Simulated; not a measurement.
AlFe (CsCl type, space group No. 221), the unnamed program at the PBEsol level (PAW), all energies at zero smearing, with the estimated change up to a 700 eV cutoff added, with one set of potentials and settings (totals compare only within such a set). Cell of 2 atoms (1 Fe, 1 Al): -4974.095 eV.

```
element                             reference phase  E (eV/atom)
-------  ------------------------------------------  -----------
Fe       Im-3m, 1 atoms in the cell, spin-polarised   -4448.8520
Al                       Fm-3m, 1 atoms in the cell    -524.5507
```

Formation energy per atom, worked out: (-4974.095 − 1×(-4448.8520) − 1×(-524.5507))/2 = -0.346 eV/atom (-33 kJ per mol of atoms), at 0 K, without zero-point energy or fitted corrections.

Measured, for comparison: ΔH_f (eV/atom) -0.26 [room temperature; 298 K; as given in Amanda Wang, Ryan Kingsbury, Matthew McDermott et al., Scientific Reports (2021), doi:10.1038/s41598-021-94550-5] against -0.35. The calculation is for a static lattice.

Space group Pm-3m (CsCl type). The cell was relaxed with PBEsol under the symmetry of its start. Spin order of the final state: ferromagnetic, chosen from 4 collinear starts compared on coarse meshes (ties went to the first, and starts can fall back to one state), not a proven ground state. The references are the lowest solids computed at this level, not always the standard phases.

Potentials: the later of the program's two PAW sets.
